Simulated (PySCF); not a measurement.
PySCF input (M06-2X/def2-TZVPD) for the closed-shell singlet of C₂H⁺, a single point at a bent B3LYP-D3(BJ)/def2-TZVP geometry (the ion's ground state is a triplet, which is not computed here):

```python
from pyscf import gto, scf, dft

mol = gto.M(
    atom='''
    C     0.76197714    0.16421155    0.12929809
    C    -0.50086338   -0.15732525   -0.14166660
    H    -1.56668253   -0.04131782    0.07421100
    ''',
    basis='def2-tzvpd',
    charge=1,
    spin=0,
    verbose=4,
)

mf = dft.RKS(mol, xc='m062x').density_fit(auxbasis='def2-universal-jkfit')
mf.grids.level = 4
mf.conv_tol = 1e-9
mf.max_cycle = 100
mf.max_memory = 1500
mf.kernel()
if not mf.converged:
    mf = mf.newton()
    mf.kernel(mf.make_rdm1())
mf.analyze()
```

Output:

```
PySCF version 2.14.0

[INPUT] verbose = 4
[INPUT] num. atoms = 3
[INPUT] num. electrons = 12
[INPUT] charge = 1
[INPUT] spin (= nelec alpha-beta = 2S) = 0
[INPUT] symmetry False subgroup None
[INPUT] Mole.unit = angstrom
[INPUT] Symbol           X                Y                Z      unit          X                Y                Z       unit  Magmom
[INPUT]  1 C      0.761977140000   0.164211550000   0.129298090000 AA    1.439928107779   0.310314855990   0.244337978529 Bohr   0.0
[INPUT]  2 C     -0.500863380000  -0.157325250000  -0.141666600000 AA   -0.946494614024  -0.297301634979  -0.267711074998 Bohr   0.0
[INPUT]  3 H     -1.566682530000  -0.041317820000   0.074211000000 AA   -2.960600905841  -0.078079363864   0.140238465430 Bohr   0.0

nuclear repulsion = 18.5738231864692
number of shells = 31
number of NR pGTOs = 115
number of NR cGTOs = 83
basis = def2-tzvpd
ecp = {}

******** <class 'pyscf.df.df_jk.DFRKS'> ********
method = DFRKS
initial guess = minao
damping factor = 0
level_shift factor = 0
DIIS = <class 'pyscf.scf.diis.CDIIS'>
diis_start_cycle = 1
diis_space = 8
diis_damp = 0
SCF conv_tol = 1e-09
SCF conv_tol_grad = None
SCF max_cycles = 100
direct_scf = False
XC library pyscf.dft.libxc version 7.1.2
    S. Lehtola, C. Steigemann, M. J. T. Oliveira, and M. A. L. Marques,  SoftwareX 7, 1–5 (2018)
XC functionals = m062x
    Y. Zhao and D. G. Truhlar,  Theor. Chem. Acc. 120, 215 (2008)
    Y. Zhao and D. G. Truhlar,  Theor. Chem. Acc. 120, 215 (2008)
radial grids:
    Treutler-Ahlrichs [JCP 102, 346 (1995); DOI:10.1063/1.469408] (M4) radial grids

becke partition: Becke, JCP 88, 2547 (1988); DOI:10.1063/1.454033
pruning grids: <function nwchem_prune>
grids dens level: 4
symmetrized grids: False
atomic radii adjust function: <function treutler_atomic_radii_adjust>
small_rho_cutoff = 0
Set gradient conv threshold to 3.16228e-05
Initial guess from minao.
tot grids = 72928
******** <class 'pyscf.df.df.DF'> ********
auxbasis = def2-universal-jkfit
init E= -76.5660357091856
  HOMO = -0.281040542018987  LUMO = -0.274087606378324  gap/eV = 0.18920
cycle= 1 E= -76.0648245554698  delta_E= 0.501  |g|= 0.389  |ddm|= 1.38
  HOMO = -0.792536109080055  LUMO = -0.62072865882833  gap/eV = 4.67512
cycle= 2 E= -76.1125967539489  delta_E= -0.0478  |g|= 0.187  |ddm|= 0.584
  HOMO = -0.710570922379873  LUMO = -0.536298114260131  gap/eV = 4.74220
cycle= 3 E= -76.1204117946864  delta_E= -0.00782  |g|= 0.0548  |ddm|= 0.208
  HOMO = -0.708393796087112  LUMO = -0.529719429898996  gap/eV = 4.86198
cycle= 4 E= -76.1206982369154  delta_E= -0.000286  |g|= 0.0437  |ddm|= 0.0632
  HOMO = -0.707145058413819  LUMO = -0.528691025632472  gap/eV = 4.85598
cycle= 5 E= -76.1213484328881  delta_E= -0.00065  |g|= 0.0104  |ddm|= 0.0423
  HOMO = -0.707112722319263  LUMO = -0.528125810675647  gap/eV = 4.87048
cycle= 6 E= -76.1214429871487  delta_E= -9.46e-05  |g|= 0.00587  |ddm|= 0.0178
  HOMO = -0.707565024647485  LUMO = -0.527865268850945  gap/eV = 4.88988
cycle= 7 E= -76.1215083108339  delta_E= -6.53e-05  |g|= 0.00281  |ddm|= 0.0201
  HOMO = -0.707994782351505  LUMO = -0.527674360127914  gap/eV = 4.90677
cycle= 8 E= -76.1215357053734  delta_E= -2.74e-05  |g|= 0.000564  |ddm|= 0.0223
  HOMO = -0.707972219665246  LUMO = -0.527658560849702  gap/eV = 4.90658
cycle= 9 E= -76.1215361746386  delta_E= -4.69e-07  |g|= 0.00015  |ddm|= 0.00265
  HOMO = -0.707984624301762  LUMO = -0.527642589439125  gap/eV = 4.90736
cycle= 10 E= -76.1215361953895  delta_E= -2.08e-08  |g|= 2.26e-05  |ddm|= 0.000727
  HOMO = -0.707982531453345  LUMO = -0.527642172482466  gap/eV = 4.90731
cycle= 11 E= -76.1215361961491  delta_E= -7.6e-10  |g|= 5.53e-06  |ddm|= 9.55e-05
  HOMO = -0.707982326540946  LUMO = -0.527641309233655  gap/eV = 4.90733
Extra cycle  E= -76.1215361961737  delta_E= -2.47e-11  |g|= 5.76e-06  |ddm|= 1.05e-05
converged SCF energy = -76.1215361961737
**** SCF Summaries ****
Total Energy =                         -76.121536196173707
Nuclear Repulsion Energy =              18.573823186469173
One-electron Energy =                 -133.861571364934235
Two-electron Energy =                   39.166211982291358
Two-electron Coulomb Energy =           49.795921966656636
DFT Exchange-Correlation Energy =      -10.629709984365281
HOMO-LUMO gap [eV] =                     4.907329037188203
**** MO energy ****
MO #1   energy= -11.0189947217928  occ= 2
MO #2   energy= -11.0089643629292  occ= 2
MO #3   energy= -1.22871361355898  occ= 2
MO #4   energy= -0.969987220509061 occ= 2
MO #5   energy= -0.722390345942855 occ= 2
MO #6   energy= -0.707982326540946 occ= 2
MO #7   energy= -0.527641309233655 occ= 0
MO #8   energy= -0.306877227210039 occ= 0
MO #9   energy= -0.285052736603627 occ= 0
MO #10  energy= -0.161494192753999 occ= 0
MO #11  energy= -0.136547399847405 occ= 0
MO #12  energy= -0.075258838370214 occ= 0
MO #13  energy= -0.0513375771755128 occ= 0
MO #14  energy= -0.03906986212175  occ= 0
MO #15  energy= -0.0274881804361691 occ= 0
MO #16  energy= -0.0229017182878901 occ= 0
MO #17  energy= 0.00124605080830655 occ= 0
MO #18  energy= 0.00821968140201138 occ= 0
MO #19  energy= 0.0208821074986632 occ= 0
MO #20  energy= 0.0590446943826051 occ= 0
MO #21  energy= 0.0713708079330905 occ= 0
MO #22  energy= 0.0899462145096267 occ= 0
MO #23  energy= 0.0939663409498661 occ= 0
MO #24  energy= 0.0987324923933101 occ= 0
MO #25  energy= 0.110841235613017  occ= 0
MO #26  energy= 0.173858896568486  occ= 0
MO #27  energy= 0.19934837074476   occ= 0
MO #28  energy= 0.205448232578597  occ= 0
MO #29  energy= 0.232790327451593  occ= 0
MO #30  energy= 0.278177728948052  occ= 0
MO #31  energy= 0.316654944926931  occ= 0
MO #32  energy= 0.328386460605956  occ= 0
MO #33  energy= 0.369712762873114  occ= 0
MO #34  energy= 0.460255062112545  occ= 0
MO #35  energy= 0.483836497087762  occ= 0
MO #36  energy= 0.484458304002624  occ= 0
MO #37  energy= 0.510342985694141  occ= 0
MO #38  energy= 0.578871822660968  occ= 0
MO #39  energy= 0.645836912617803  occ= 0
MO #40  energy= 0.720195346991701  occ= 0
MO #41  energy= 0.721342916791016  occ= 0
MO #42  energy= 0.792164921816664  occ= 0
MO #43  energy= 0.858195198113464  occ= 0
MO #44  energy= 0.98266991357502   occ= 0
MO #45  energy= 1.05577263673716   occ= 0
MO #46  energy= 1.13480194430349   occ= 0
MO #47  energy= 1.20125192036814   occ= 0
MO #48  energy= 1.3071418059792    occ= 0
MO #49  energy= 1.43182730378361   occ= 0
MO #50  energy= 1.48154439211134   occ= 0
MO #51  energy= 1.5041320887028    occ= 0
MO #52  energy= 1.5312165914701    occ= 0
MO #53  energy= 1.6921477114736    occ= 0
MO #54  energy= 1.699644699674     occ= 0
MO #55  energy= 1.97150527865869   occ= 0
MO #56  energy= 2.0639314520323    occ= 0
MO #57  energy= 2.15705580169792   occ= 0
MO #58  energy= 2.1711678811509    occ= 0
MO #59  energy= 2.20177425560322   occ= 0
MO #60  energy= 2.28251644587881   occ= 0
MO #61  energy= 2.32699480820702   occ= 0
MO #62  energy= 2.40418963059067   occ= 0
MO #63  energy= 2.46302069468255   occ= 0
MO #64  energy= 2.51924786254564   occ= 0
MO #65  energy= 2.55152628260177   occ= 0
MO #66  energy= 2.62404458661081   occ= 0
MO #67  energy= 2.7166960315025    occ= 0
MO #68  energy= 2.74181187061553   occ= 0
MO #69  energy= 2.77008524656371   occ= 0
MO #70  energy= 2.79389795561768   occ= 0
MO #71  energy= 2.80188467387062   occ= 0
MO #72  energy= 2.94843016987672   occ= 0
MO #73  energy= 3.07349645284012   occ= 0
MO #74  energy= 3.09097371994434   occ= 0
MO #75  energy= 3.17982788164592   occ= 0
MO #76  energy= 3.23318267924396   occ= 0
MO #77  energy= 3.75742349880665   occ= 0
MO #78  energy= 3.93596644119728   occ= 0
MO #79  energy= 3.97006097827797   occ= 0
MO #80  energy= 4.20508812656675   occ= 0
MO #81  energy= 4.45819428336781   occ= 0
MO #82  energy= 21.5785261011067   occ= 0
MO #83  energy= 22.0613412612915   occ= 0
 ** Mulliken pop on meta-lowdin orthogonal AOs  **
 ** Mulliken pop  **
pop of  0 C 1s            1.99994
pop of  0 C 2s            1.53828
pop of  0 C 3s            0.00825
pop of  0 C 4s            0.00076
pop of  0 C 5s            0.00054
pop of  0 C 6s            0.00013
pop of  0 C 2px           0.77212
pop of  0 C 2py           0.67594
pop of  0 C 2pz           0.56007
pop of  0 C 3px           0.00491
pop of  0 C 3py           0.00345
pop of  0 C 3pz           0.00310
pop of  0 C 4px           0.00155
pop of  0 C 4py           0.00009
pop of  0 C 4pz           0.00006
pop of  0 C 3dxy          0.00566
pop of  0 C 3dyz          0.00037
pop of  0 C 3dz^2         0.00211
pop of  0 C 3dxz          0.00516
pop of  0 C 3dx2-y2       0.00444
pop of  0 C 4dxy          0.00007
pop of  0 C 4dyz          0.00001
pop of  0 C 4dz^2         0.00017
pop of  0 C 4dxz          0.00005
pop of  0 C 4dx2-y2       0.00046
pop of  0 C 5dxy          0.00013
pop of  0 C 5dyz          0.00000
pop of  0 C 5dz^2         0.00017
pop of  0 C 5dxz          0.00009
pop of  0 C 5dx2-y2       0.00045
pop of  0 C 4f-3          0.00026
pop of  0 C 4f-2          0.00008
pop of  0 C 4f-1          0.00004
pop of  0 C 4f+0          0.00006
pop of  0 C 4f+1          0.00021
pop of  0 C 4f+2          0.00015
pop of  0 C 4f+3          0.00034
pop of  1 C 1s            1.99995
pop of  1 C 2s            1.15242
pop of  1 C 3s            0.00961
pop of  1 C 4s            0.00047
pop of  1 C 5s            0.00012
pop of  1 C 6s            0.00008
pop of  1 C 2px           1.16172
pop of  1 C 2py           0.73185
pop of  1 C 2pz           0.61541
pop of  1 C 3px           0.01065
pop of  1 C 3py           0.00113
pop of  1 C 3pz           0.00089
pop of  1 C 4px           0.00097
pop of  1 C 4py           0.00029
pop of  1 C 4pz           0.00030
pop of  1 C 3dxy          0.00229
pop of  1 C 3dyz          0.00024
pop of  1 C 3dz^2         0.00158
pop of  1 C 3dxz          0.00224
pop of  1 C 3dx2-y2       0.00393
pop of  1 C 4dxy          0.00020
pop of  1 C 4dyz          0.00000
pop of  1 C 4dz^2         0.00006
pop of  1 C 4dxz          0.00017
pop of  1 C 4dx2-y2       0.00017
pop of  1 C 5dxy          0.00047
pop of  1 C 5dyz          0.00001
pop of  1 C 5dz^2         0.00010
pop of  1 C 5dxz          0.00043
pop of  1 C 5dx2-y2       0.00027
pop of  1 C 4f-3          0.00055
pop of  1 C 4f-2          0.00013
pop of  1 C 4f-1          0.00013
pop of  1 C 4f+0          0.00016
pop of  1 C 4f+1          0.00114
pop of  1 C 4f+2          0.00054
pop of  1 C 4f+3          0.00213
pop of  2 H 1s            0.68543
pop of  2 H 2s            0.01180
pop of  2 H 3s            0.00594
pop of  2 H 2px           0.00185
pop of  2 H 2py           0.00015
pop of  2 H 2pz           0.00017
pop of  2 H 3px           0.00156
pop of  2 H 3py           0.00034
pop of  2 H 3pz           0.00027
 ** Mulliken atomic charges  **
charge of    0C =      0.41033
charge of    1C =      0.29717
charge of    2H =      0.29249

WARN: System has nonzero charge 1; the dipole moment is origin-dependent.
Location of origin: [0. 0. 0.]

Dipole moment(X, Y, Z, Debye): -1.78115, -0.77634, -0.75280
```
